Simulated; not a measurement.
Task: Nb (bcc (W type), Im-3m) is relaxed with the unnamed program at the PBEsol level (PAW). What lattice parameters of the conventional cell result?

Result: a = 3.270 Å.

Measured, for comparison: a (Å) 3.294 [static lattice; 0 K; as given in Daniel Mejia-Rodriguez, S. B. Trickey, Physical review. B. (2018), arXiv:1807.09216] against 3.270. The calculation is for a static lattice.

The PBEsol relaxation kept the symmetry of its start. The run is not spin-polarised.

Potentials: the earlier of the program's two PAW sets. The files were generated under PBE; for other functionals the program regenerates the frozen cores, and for LDA and PBEsol the local potential too.
